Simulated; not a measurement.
**TlS (I4/mcm, No. 140): band gap by level of theory**

The reference, 0.94 eV (measured, temperature not stated, not corrected to a static lattice, thermal gap, sources range from 0.94 to 1.10; as tabulated in arXiv:0804.1639), is measured, so it includes spin–orbit coupling. In the two pairs of rows with and without it, the coupling lowers the gap only slightly.

```csv
level (code),value (eV)
LDA,0.11
PBEsol,0.15
PBEsol+SOC,0.14 (indirect)
r²SCAN,0.43
r²SCAN+SOC,0.41 (indirect)
HSE06,0.86
PBE0,1.49
```

Computed values are for a static lattice. Levels without +SOC have no spin–orbit coupling; where heavier elements are present it shifts gaps, mostly down, and can invert bands.  Values are at the measured cell. Cutoffs and k meshes differ between the levels. The program's density-functional and Hartree–Fock values are scalar-relativistic unless marked +SOC, with PAW data made under PBE.

The program is a first-principles code.
